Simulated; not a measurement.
In plane-wave PAW r²SCAN, CuI in the zinc blende structure (F-43m) relaxes to a = 6.023 Å. I has 4 nearest neighbours from 2.61 Å (tetrahedral); Cu has 4 nearest neighbours from 2.61 Å (tetrahedral). Its formation energy from the elements is -0.19 eV/atom, with no fitted shifts.

It is gapped at this level: 1.67 eV (direct). The valence maximum lies at Γ and the conduction minimum at Γ. The screened hybrid HSE06 puts the gap at 2.67 eV. Gap from r²SCAN with spin–orbit coupling: 1.52 eV. Electrons at the band edge weigh 0.18 mₑ (isotropic).

An equation-of-state fit gives a bulk modulus of 43.8 GPa. The relaxed-ion elastic constants in GPa are C11 = 55.9, C12 = 37.7, C44 = 22.8. The elastic constants imply a Debye temperature near 183 K. Perturbation theory gives ε∞ = 5.70. Letting the ions move raises it to ε0 = 7.05. Born charges are I -1.04, Cu +1.04 e. The phonon dispersion is stable (no imaginary branch). Without the LO–TO term the highest mode at Γ lies at 130 cm⁻¹. Bader charges are I -0.38, Cu +0.38 e.

Measured, for comparison: gap (eV) 3.12 [temperature not stated; as given in arXiv:2211.14644] against 1.67 (1.52 with spin–orbit coupling); HSE06 2.67; a (Å) 6.053 [temperature not stated; as given in arXiv:2305.18931] against 6.023; B₀ (GPa) 36.6 [temperature not stated; as given in Abhijith M. Gopakumar, M. K. Gupta, R. Mittal et al., Physical Chemistry Chemical Physics (2017), arXiv:1612.07068] against 43.8. The calculation is for a static lattice.

The r²SCAN relaxation kept the symmetry of its start. The run is not spin-polarised. The references are the lowest solids computed at this level, not always the standard phases. Spin–orbit coupling is left out wherever it is not named.

Potentials: the later of the program's two PAW sets.
